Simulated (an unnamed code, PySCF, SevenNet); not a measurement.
# Equilibrium lattice constant a of diamond-structure Ge: levels of theory against measurement

Reference value: 5.644 Å (measured, static lattice: zero-point anharmonic expansion removed; as tabulated in Mejia-Rodriguez and Trickey (2018), arXiv:1807.09216).

Problem. What do SevenNet-l3i5, LDA, PBE, r²SCAN-D4, LC-ωPBE, Hartree–Fock, MP2, CCSD give, and how far is each from the reference?

Solution. 
```
level (code)              value (Å)  error (%)
---------------------  ------------  ---------
SevenNet-l3i5                 5.750      +1.88
LDA (unnamed code)                  5.621      -0.41
PBE (unnamed code)                  5.761      +2.07
r²SCAN-D4 (unnamed code)            5.656      +0.21
LC-ωPBE (unnamed code)              5.566      -1.38
Hartree–Fock (unnamed code)         5.735      +1.61
MP2 (PySCF)            5.659 ± 0.02      +0.27
CCSD (PySCF)           5.666 ± 0.02      +0.39
```

Once the reference is moved by up to 0.10 % (a margin picked here for doubts on the reference and the settings) and values within 0.10 % count as equal, and with the bars on MP2 and CCSD allowed for, the nearest can be r²SCAN-D4 (+0.21 %), MP2 (+0.27 %), CCSD (+0.39 %) or LDA (-0.41 %). Farthest off among them: PBE (+2.07 %). Within 1 %: LDA, r²SCAN-D4, MP2, CCSD.

A ± on a computed value is a rough bar: the spread of its extrapolation, a floor set from checks against published values, or a statistical error. Cutoffs and k meshes differ between the levels. The unnamed code's density-functional and Hartree–Fock values are scalar-relativistic unless marked +SOC, with PAW data made under PBE.

Machine-learned potentials (SevenNet-l3i5) are trained on DFT data: a solid inside that data is no test of them.

Differences are worked out from the printed values.

The unnamed code is an electronic-structure program.
